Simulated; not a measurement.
## 1T (CdI2-type) PtS2: properties by level of theory

Reference values: lattice constant a 3.542 Å (measured, temperature not stated, no zero-point or thermal correction; as tabulated in Björkman (2014), arXiv:1406.2436); lattice parameter c 5.036 Å (measured, temperature not stated, zero-point anharmonic expansion removed (computed with revB86b-DF2); no thermal correction; as tabulated in Björkman (2014), arXiv:1406.2436).

```tsv
level (code)	lattice constant a (Å)	c axis length (Å)
PBE	3.577	6.474
PBE+SOC	3.575	6.478
r²SCAN+SOC	?	5.632
r²SCAN+rVV10	3.552	?
HSE06	?	6.402
HSE06-D3(BJ)	3.534	?
```

Problem. Fill in the missing entries.

Solution. 
- r²SCAN+SOC, lattice constant a (Å): 3.546
- r²SCAN+rVV10, c axis length (Å): 5.126
- HSE06, lattice constant a (Å): 3.526
- HSE06-D3(BJ), c axis length (Å): 4.690

Differences from the reference values (errors of the level alone only where the reference is corrected to a static lattice):

```json
[
 {"level": "PBE", "lattice constant a (%)": "+0.99", "lattice parameter c (%)": "+29"},
 {"level": "PBE+SOC", "lattice constant a (%)": "+0.93", "lattice parameter c (%)": "+29"},
 {"level": "r²SCAN+SOC", "lattice constant a (%)": "+0.11", "lattice parameter c (%)": "+11.8"},
 {"level": "r²SCAN+rVV10", "lattice constant a (%)": "+0.28", "lattice parameter c (%)": "+1.79"},
 {"level": "HSE06", "lattice constant a (%)": "-0.45", "lattice parameter c (%)": "+27"},
 {"level": "HSE06-D3(BJ)", "lattice constant a (%)": "-0.23", "lattice parameter c (%)": "-6.87"}
]
```

Nearest: lattice constant a, not ranked (reference at room or unstated temperature); lattice parameter c, not ranked (reference at room or unstated temperature).

Caveats: for a layered or molecular solid the relaxed cell lies over 5 % above the published volume, where the minimum can be shallow (PBE, PBE+SOC, r²SCAN+SOC, HSE06); the cell comes from a level without a dispersion term, which matters for the spacing of layers, chains or molecules (PBE, PBE+SOC, r²SCAN+SOC, HSE06). The program's density-functional and Hartree–Fock values are scalar-relativistic unless marked +SOC, with PAW data made under PBE.

Differences are worked out from the printed values.

The computed numbers hold no vibrational or temperature effects.
